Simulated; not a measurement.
# Si₂N+ (triplet): correlated methods under varied settings

Aim: run Si₂N+ (triplet) at one geometry under a spread of methods and options, and see what each costs and gives.

Computed with an electronic-structure code, Gaussian basis. Level: the settings change from run to run.

22 further runs of the same task are left out: 1 for a known fault of the program, 10 that didn't finish, 11 set aside as unsound or not needed. Runs told in other sessions of the task aren't counted.

## 1. The system

The geometry is a PBE0/def2-TZVP stationary point (not a proven minimum) of the parent state, kept for this charge and spin.

3 atoms, charge 1, spin multiplicity 3.

Atoms are counted from 1 here; the program's logs count them from 0.

Bond lengths: N1–Si2 1.661 Å, Si2–Si3 2.244 Å. Angles: N1–Si2–Si3 180.0°.

Geometry (Å):

```
N     0.0000    0.0000   -1.8549
Si    0.0000    0.0000   -0.1944
Si    0.0000    0.0000    2.0493
```

## 2. HF (ROHF)/6-31G

File in.yaml:

```yaml
crystal:
  periodic: [false, false, false]
  atoms:
    - {symbol: N, position_ang: [0.000000, 0.000000, -1.854900]}
    - {symbol: Si, position_ang: [0.000000, 0.000000, -0.194400]}
    - {symbol: Si, position_ang: [0.000000, 0.000000, 2.049300]}
basis:
  gaussian: {orbitals: 6-31G, point_charges: [{charge: 0.50, position_ang: [2.792, 0.170, -0.291]}]}
total_charge: 1
magnetization: {spin_polarized: false, initial_magnetization: 2}
hamiltonian: {xc: hf}
scf: {lower_state_search: full}
output: {orbitals: {seedname: orbitals}}
```

Run with:

```console
$ dft run in.yaml --threads 1 --pin off --events-out ev --progress --plain --max-ram 2393MiB
```

The log of the run, cut to the lines that bear on the results:

```text
Functional definition: HF
  name "HF"
  cite "Fock, Z. Phys. 61, 126 (1930) doi:10.1007/BF01340294"
  parent pbe
[...]
412 factors; integrals over basis functions are off by at most 8.6e-5 eV
[...]
mean field -17188.00827499 eV, -631.6476536554 hartree, gradient 2.1e-6 eV, S^2 2.000000; 13 other end points of the search recorded, 0 dependent functions left out
reference -17188.00827499 eV, -631.6476536554 hartree; 18, 16 occupied and 17, 19 virtual orbitals, 412 factors
Total energy: -17188.00827499 eV, -631.6476536554 hartree
```

Run time: 3 s. Hardware: 1 thread of Arm Neoverse V1, shared host.

## 3. MP2 on ROHF/STO-3G

File in.yaml:

```yaml
crystal:
  periodic: [false, false, false]
  atoms:
    - {symbol: N, position_ang: [0.000000, 0.000000, -1.854900]}
    - {symbol: Si, position_ang: [0.000000, 0.000000, -0.194400]}
    - {symbol: Si, position_ang: [0.000000, 0.000000, 2.049300]}
basis:
  gaussian: {orbitals: STO-3G}
total_charge: 1
magnetization: {spin_polarized: false, initial_magnetization: 2}
correlation: {method: mp2, electrons: all}
scf: {lower_state_search: off}
output: {forces: true}
```

The command is unchanged.

The log of the run, cut to the lines that bear on the results:

```text
Functional definition: HF
  name "HF"
  cite "Fock, Z. Phys. 61, 126 (1930) doi:10.1007/BF01340294"
  parent pbe
[...]
252 factors; integrals over basis functions are off by at most 4.2e-5 eV
[...]
mean field -16995.49224541 eV, -624.5728200604 hartree, gradient 3.0e-6 eV, S^2 2.000000; 2 other end points of the search recorded, 0 dependent functions left out
reference -16995.49224541 eV, -624.5728200604 hartree; 18, 16 occupied and 5, 7 virtual orbitals, 252 factors
second order -3.83167109 eV of doubles, -0.01747686 eV of singles
[...]
Total energy: -16999.34139337 eV, -624.7142736388 hartree
Atom 0 at     0.000000     0.000000    -1.854900 Å, force    -0.000000     0.000000    -2.035067 eV/Å
Atom 1 at     0.000000     0.000000    -0.194400 Å, force     0.000000    -0.000000     0.273253 eV/Å
Atom 2 at     0.000000     0.000000     2.049300 Å, force    -0.000000    -0.000000     1.761814 eV/Å
Dipole moment:    -0.000000     0.000000     0.629633 e Å
Checks for a lower state left out: starts, cluster_reference, orbital_swaps, neighbouring_geometries, increment
```

Run time: 0.39 s. Hardware: 1 thread of Arm Neoverse V1, shared host.

## 4. NEVPT2(2,5)/cc-pVDZ

File in.yaml:

```yaml
crystal:
  periodic: [false, false, false]
  atoms:
    - {symbol: N, position_ang: [0.000000, 0.000000, -1.854900]}
    - {symbol: Si, position_ang: [0.000000, 0.000000, -0.194400]}
    - {symbol: Si, position_ang: [0.000000, 0.000000, 2.049300]}
basis:
  gaussian: {orbitals: cc-pVDZ, fitting: {mean_field: def2-universal-jkfit}}
total_charge: 1
magnetization: {spin_polarized: false, initial_magnetization: 2}
correlation: {method: sc_nevpt2, electrons: outside_noble_gas, active_space: {window: {electrons: 2, orbitals: 5}}}
scf: {lower_state_search: light}
```

Same command.

The log of the run, cut to the lines that bear on the results:

```text
Functional definition: HF
  name "HF"
  cite "Fock, Z. Phys. 61, 126 (1930) doi:10.1007/BF01340294"
  parent pbe
[...]
333 factors; integrals over basis functions are off by at most 1.8e-2 eV
[...]
mean field -17193.20402054 eV, -631.8385937827 hartree, gradient 1.7e-6 eV, S^2 2.000000; 19 other end points of the search recorded, 0 dependent functions left out
reference -17193.20402054 eV, -631.8385937827 hartree; 18, 16 occupied and 32, 34 virtual orbitals, 333 factors
state -17193.21170188 eV, -631.8388760665 hartree
state -17193.21170188 eV, -631.8388760665 hartree; corrected -17200.77513868 eV, -632.1168272423 hartree
state -17193.12952592 eV, -631.8358561558 hartree
state -17193.12952592 eV, -631.8358561558 hartree; corrected -17199.23920739 eV, -632.0603828084 hartree
state -17193.21170188 eV, -631.8388760665 hartree; corrected -17200.77513868 eV, -632.1168272423 hartree
WARN: 1 active orbitals are nearly empty or full. The corrections depend on them more than the energy does, and are more stable in an active space without them
Total energy: -17200.77513868 eV, -632.1168272423 hartree
```

It took 15 s on 1 thread of Arm Neoverse V1, shared host.

From the report: 17 determinants; active occupations 1.00, 1.00, 0.00, 0.00, 0.00. The report marks this result as in doubt.

## 5. NEVPT2(10,6)/cc-pVDZ

File in.yaml:

```yaml
crystal:
  periodic: [false, false, false]
  atoms:
    - {symbol: N, position_ang: [0.000000, 0.000000, -1.854900]}
    - {symbol: Si, position_ang: [0.000000, 0.000000, -0.194400]}
    - {symbol: Si, position_ang: [0.000000, 0.000000, 2.049300]}
basis:
  gaussian: {orbitals: cc-pVDZ}
total_charge: 1
magnetization: {spin_polarized: false, initial_magnetization: 2}
correlation: {method: sc_nevpt2, electrons: outside_noble_gas, active_space: {window: {electrons: 10, orbitals: 6}, states: [{multiplicity: 3, weights: [1, 1]}]}}
```

Launched as before.

The log of the run, cut to the lines that bear on the results:

```text
Functional definition: HF
  name "HF"
  cite "Fock, Z. Phys. 61, 126 (1930) doi:10.1007/BF01340294"
  parent pbe
[...]
919 factors; integrals over basis functions are off by at most 1.8e-7 eV
[...]
mean field -17193.20477978 eV, -631.8386216842 hartree, gradient 1.9e-6 eV, S^2 2.000000; 17 other end points of the search recorded, 0 dependent functions left out
reference -17193.20477978 eV, -631.8386216842 hartree; 18, 16 occupied and 32, 34 virtual orbitals, 919 factors
state -17193.10538199 eV, -631.8349688827 hartree
state -17192.82913282 eV, -631.8248169130 hartree
state -17193.10538199 eV, -631.8349688827 hartree; corrected -17199.57591458 eV, -632.0727565695 hartree
state -17192.82913282 eV, -631.8248169130 hartree; corrected -17199.30815096 eV, -632.0629164382 hartree
state -17192.88473356 eV, -631.8268602023 hartree
state -17191.80731920 eV, -631.7872659551 hartree
state -17192.88473356 eV, -631.8268602023 hartree; corrected -17198.77419844 eV, -632.0432940449 hartree
state -17191.80731920 eV, -631.7872659551 hartree; corrected -17198.08805757 eV, -632.0180788327 hartree
state -17193.10538199 eV, -631.8349688827 hartree; corrected -17199.57591458 eV, -632.0727565695 hartree
state -17192.82913282 eV, -631.8248169130 hartree; corrected -17199.30815096 eV, -632.0629164382 hartree
WARN: 3 active orbitals are nearly empty or full. The corrections depend on them more than the energy does, and are more stable in an active space without them
Total energy: -17199.44203277 eV, -632.0678365038 hartree
```

Wall time 12 s (1 thread of Arm Neoverse V1, shared host).

From the report: 14 determinants; active occupations (of the averaged states) 2.00, 2.00, 2.00, 1.50, 1.50, 1.00. The report marks this result as in doubt.

## 6. CASSCF(2,6)/cc-pVDZ

in.yaml, as its differences from that of step 5:

```diff
@@ -10,2 +10,2 @@
 magnetization: {spin_polarized: false, initial_magnetization: 2}
-correlation: {method: sc_nevpt2, electrons: outside_noble_gas, active_space: {window: {electrons: 10, orbitals: 6}, states: [{multiplicity: 3, weights: [1, 1]}]}}
+correlation: {active_space: {window: {electrons: 2, orbitals: 6}}}
```

The command is unchanged.

The log of the run, cut to the lines that bear on the results:

```text
Functional definition: HF
  name "HF"
  cite "Fock, Z. Phys. 61, 126 (1930) doi:10.1007/BF01340294"
  parent pbe
[...]
506 factors; integrals over basis functions are off by at most 6.8e-4 eV
[...]
mean field -17193.20471632 eV, -631.8386193519 hartree, gradient 2.9e-6 eV, S^2 2.000000; 19 other end points of the search recorded, 0 dependent functions left out
reference -17193.20471632 eV, -631.8386193519 hartree; 18, 16 occupied and 32, 34 virtual orbitals, 506 factors
state -17193.21453443 eV, -631.8389801611 hartree
Total energy: -17193.21453443 eV, -631.8389801611 hartree
```

Wall time 23 s (1 thread of Arm Neoverse V1, shared host).

From the report: 36 determinants; active occupations 1.00, 1.00, 0.00, 0.00, 0.00, 0.00.

## 7. MP2 on ROHF/cc-pVDZ

in.yaml, as its differences from that of step 6:

```diff
@@ -7,5 +7,6 @@
 basis:
-  gaussian: {orbitals: cc-pVDZ}
+  gaussian: {orbitals: cc-pVDZ, point_charges: [{charge: 0.50, position_ang: [3.410, -0.555, -0.260]}]}
 total_charge: 1
 magnetization: {spin_polarized: false, initial_magnetization: 2}
-correlation: {active_space: {window: {electrons: 2, orbitals: 6}}}
+correlation: {method: mp2, electrons: outside_noble_gas}
+output: {forces: true}
```

The command is unchanged.

The log of the run, cut to the lines that bear on the results:

```text
Functional definition: HF
  name "HF"
  cite "Fock, Z. Phys. 61, 126 (1930) doi:10.1007/BF01340294"
  parent pbe
[...]
506 factors; integrals over basis functions are off by at most 6.8e-4 eV
[...]
mean field -17191.30976840 eV, -631.7689813005 hartree, gradient 1.4e-9 eV, S^2 2.000000; 17 other end points of the search recorded, 0 dependent functions left out
[...]
unrestricted determinant -17192.36311750 eV, -631.8076911658 hartree, S^2 2.7858
11 core orbitals not correlated: weight in the atoms' cores, before any rotation towards them, 1.000 or more for the frozen orbitals, at most 0.000 for the correlated occupied ones
reference -17191.30976840 eV, -631.7689813005 hartree; 7, 5 occupied and 32, 34 virtual orbitals, 506 factors
second order -7.43181427 eV of doubles, -0.10584511 eV of singles
[...]
Total energy: -17198.84742777 eV, -632.0459851732 hartree
Atom 0 at     0.000000     0.000000    -1.854900 Å, force     0.111599    -0.018163    -1.480527 eV/Å
Atom 1 at     0.000000     0.000000    -0.194400 Å, force    -0.349847     0.056940    -0.655074 eV/Å
Atom 2 at     0.000000     0.000000     2.049300 Å, force    -0.176152     0.028670     2.313819 eV/Å
Dipole moment:    -0.152791     0.024868     0.869092 e Å
```

It took 7.5 s on 1 thread of Arm Neoverse V1, shared host.

## 8. CASSCF(2,5)/cc-pVDZ

File in.yaml:

```yaml
crystal:
  periodic: [false, false, false]
  atoms:
    - {symbol: N, position_ang: [0.000000, 0.000000, -1.854900]}
    - {symbol: Si, position_ang: [0.000000, 0.000000, -0.194400]}
    - {symbol: Si, position_ang: [0.000000, 0.000000, 2.049300]}
basis:
  gaussian: {orbitals: cc-pVDZ}
total_charge: 1
magnetization: {spin_polarized: false, initial_magnetization: 2}
correlation: {active_space: {window: {electrons: 2, orbitals: 5}, states: [{multiplicity: 3, weights: [0.5, 0.5]}], root: 0}}
accuracy: high
output: {forces: true}
```

The command is unchanged.

The log of the run, cut to the lines that bear on the results:

```text
Functional definition: HF
  name "HF"
  cite "Fock, Z. Phys. 61, 126 (1930) doi:10.1007/BF01340294"
  parent pbe
[...]
985 factors; integrals over basis functions are off by at most 3.3e-9 eV
[...]
mean field -17193.20477984 eV, -631.8386216862 hartree, gradient 2.3e-8 eV, S^2 2.000000; 15 other end points of the search recorded, 0 dependent functions left out
reference -17193.20477984 eV, -631.8386216862 hartree; 18, 16 occupied and 32, 34 virtual orbitals, 985 factors
state -17193.19617913 eV, -631.8383056162 hartree
state -17192.94026868 eV, -631.8289010804 hartree
[...]
Total energy: -17193.19617913 eV, -631.8383056162 hartree
Atom 0 at     0.000000     0.000000    -1.854900 Å, force     0.000000    -0.000000     1.735263 eV/Å
Atom 1 at     0.000000     0.000000    -0.194400 Å, force    -0.000000     0.000000    -3.968922 eV/Å
Atom 2 at     0.000000     0.000000     2.049300 Å, force     0.000000    -0.000000     2.233660 eV/Å
Dipole moment:    -0.000000     0.000000     1.041950 e Å
```

It took 14 s on 1 thread of Arm Neoverse V1, shared host.

From the report: 25 determinants; active occupations (of the averaged states) 1.00, 0.50, 0.50, 0.00, 0.00.

## 9. NEVPT2(10,7)/cc-pVDZ

in.yaml, as its differences from that of step 8:

```diff
@@ -10,4 +10,3 @@
 magnetization: {spin_polarized: false, initial_magnetization: 2}
-correlation: {active_space: {window: {electrons: 2, orbitals: 5}, states: [{multiplicity: 3, weights: [0.5, 0.5]}], root: 0}}
-accuracy: high
+correlation: {method: sc_nevpt2, electrons: valence, active_space: {window: {electrons: 10, orbitals: 7}, states: [{multiplicity: 3, weights: [1, 1, 0.5]}, {multiplicity: 5, weights: [1]}], root: 2}}
 output: {forces: true}
```

Same command.

The log of the run, cut to the lines that bear on the results:

```text
Functional definition: HF
  name "HF"
  cite "Fock, Z. Phys. 61, 126 (1930) doi:10.1007/BF01340294"
  parent pbe
[...]
919 factors; integrals over basis functions are off by at most 1.8e-7 eV
[...]
mean field -17193.20477978 eV, -631.8386216842 hartree, gradient 1.9e-6 eV, S^2 2.000000; 17 other end points of the search recorded, 0 dependent functions left out
reference -17193.20477978 eV, -631.8386216842 hartree; 18, 16 occupied and 32, 34 virtual orbitals, 919 factors
state -17194.40460476 eV, -631.8827144389 hartree
state -17193.48979210 eV, -631.8490956937 hartree
state -17193.48979210 eV, -631.8490956937 hartree
state -17194.40460476 eV, -631.8827144389 hartree; corrected -17200.27179710 eV, -632.0983297806 hartree
state -17193.48979210 eV, -631.8490956937 hartree; corrected -17199.48240388 eV, -632.0693201149 hartree
state -17193.48979210 eV, -631.8490956937 hartree; corrected -17199.48240388 eV, -632.0693201149 hartree
state -17193.59740794 eV, -631.8530505028 hartree
state -17193.59740794 eV, -631.8530505028 hartree; corrected -17199.15694175 eV, -632.0573596021 hartree
[...]
an earlier search ended where averaged states of different weights were degenerate, so these states were given the mean of their weights and the orbitals were optimised with it
[...]
Total energy: -17199.48240388 eV, -632.0693201149 hartree
Atom 0 at     0.000000     0.000000    -1.854900 Å, force    -0.000000    -0.000000    -1.910275 eV/Å
Atom 1 at     0.000000     0.000000    -0.194400 Å, force     0.000000     0.000000     0.912437 eV/Å
Atom 2 at     0.000000     0.000000     2.049300 Å, force     0.000000     0.000000     0.997839 eV/Å
Dipole moment:     0.000000     0.000000     0.679356 e Å
```

Run time: 19 s. Hardware: 1 thread of Arm Neoverse V1, shared host.

From the report: 113 determinants; active occupations (of the averaged states) 2.00, 2.00, 2.00, 1.22, 1.22, 0.79, 0.79.

## 10. MRCISD+Q(relaxed)(2,7)/6-31G

File in.yaml:

```yaml
crystal:
  periodic: [false, false, false]
  atoms:
    - {symbol: N, position_ang: [0.000000, 0.000000, -1.854900]}
    - {symbol: Si, position_ang: [0.000000, 0.000000, -0.194400]}
    - {symbol: Si, position_ang: [0.000000, 0.000000, 2.049300]}
basis:
  gaussian: {orbitals: 6-31G, fitting: {mean_field: def2-universal-jkfit}}
total_charge: 1
magnetization: {spin_polarized: false, initial_magnetization: 2}
correlation: {method: fic_mrcisd_q_relaxed, electrons: valence, active_space: {window: {electrons: 2, orbitals: 7}}}
scf: {lower_state_search: off}
```

Launched as before.

The log of the run, cut to the lines that bear on the results:

```text
Functional definition: HF
  name "HF"
  cite "Fock, Z. Phys. 61, 126 (1930) doi:10.1007/BF01340294"
  parent pbe
[...]
333 factors; integrals over basis functions are off by at most 8.7e-4 eV
[...]
mean field -17189.84162365 eV, -631.7150279760 hartree, gradient 2.8e-6 eV, S^2 2.000000; 0 other end points of the search recorded, 0 dependent functions left out
reference -17189.84162365 eV, -631.7150279760 hartree; 18, 16 occupied and 17, 19 virtual orbitals, 333 factors
state -17190.19184300 eV, -631.7278982999 hartree
contracted CI cycle   1: correlation 0.00000000 eV, 0.0000000000 hartree, residual 1.59e1 eV
contracted CI cycle   2: correlation -4.46150277 eV, -0.1639572026 hartree, residual 4.31e0 eV
contracted CI cycle   3: correlation -4.94937237 eV, -0.1818860797 hartree, residual 1.78e0 eV
contracted CI cycle   4: correlation -5.02987109 eV, -0.1848443532 hartree, residual 6.93e-1 eV
contracted CI cycle   5: correlation -5.04417588 eV, -0.1853700445 hartree, residual 2.65e-1 eV
contracted CI cycle   6: correlation -5.04627341 eV, -0.1854471272 hartree, residual 1.09e-1 eV
contracted CI cycle   7: correlation -5.04666453 eV, -0.1854615009 hartree, residual 5.20e-2 eV
contracted CI cycle   8: correlation -5.04674290 eV, -0.1854643807 hartree, residual 2.26e-2 eV
contracted CI cycle   9: correlation -5.04675876 eV, -0.1854649638 hartree, residual 1.02e-2 eV
contracted CI cycle  10: correlation -5.04676194 eV, -0.1854650803 hartree, residual 4.58e-3 eV
contracted CI cycle  11: correlation -5.04676247 eV, -0.1854651000 hartree, residual 1.65e-3 eV
contracted CI cycle  12: correlation -5.04676255 eV, -0.1854651029 hartree, residual 6.70e-4 eV
state -17190.19184300 eV, -631.7278982999 hartree; corrected -17196.03275223 eV, -631.9425477547 hartree
WARN: 5 active orbitals are nearly empty or full. The corrections depend on them more than the energy does, and are more stable in an active space without them
Total energy: -17196.03275223 eV, -631.9425477547 hartree
Checks for a lower state left out: stability, starts, cluster_reference, orbital_swaps, neighbouring_geometries, increment
```

Run time: 3.9 s. Hardware: 1 thread of Arm Neoverse V1, shared host.

From the report: 29 determinants; active occupations 1.00, 1.00, 0.00, 0.00, 0.00, 0.00, 0.00. The report marks this result as in doubt.

## 11. The runs in one table

 † marks a result that the program doubts.

| level | correlated | functions | energy (eV) | time |
| --- | --- | --- | --- | --- |
| HF (ROHF)/6-31G (beside a point charge) |  | 35 | -17188.0083 | 3 s |
| MP2 on ROHF/STO-3G | all | 23 | -16999.3414 | 0.39 s |
| NEVPT2(2,5)/cc-pVDZ † | outside noble gas | 50 | -17200.7751 | 15 s |
| NEVPT2(10,6)/cc-pVDZ (mean of several states) † | outside noble gas | 50 | -17199.4420 | 12 s |
| CASSCF(2,6)/cc-pVDZ |  | 50 | -17193.2145 | 23 s |
| MP2 on ROHF/cc-pVDZ (beside a point charge) | outside noble gas | 50 | -17198.8474 | 7.5 s |
| CASSCF(2,5)/cc-pVDZ (lowest root of an average) |  | 50 | -17193.1962 | 14 s |
| NEVPT2(10,7)/cc-pVDZ (excited root 2 of an average) | valence | 50 | -17199.4824 | 19 s |
| MRCISD+Q(relaxed)(2,7)/6-31G † | valence | 35 | -17196.0328 | 3.9 s |

## 12. Outcome

| quantity | value |
| --- | --- |
| runs | 9 |
| quickest | MP2 on ROHF/STO-3G, 0.39 s |
| slowest | CASSCF(2,6)/cc-pVDZ, 23 s |

Total energies in different bases, with other cores or another treatment of relativity can't be set against each other. CASSCF(2,6)/cc-pVDZ took 59 times as long as MP2 on ROHF/STO-3G; the jobs differ in more than the method.
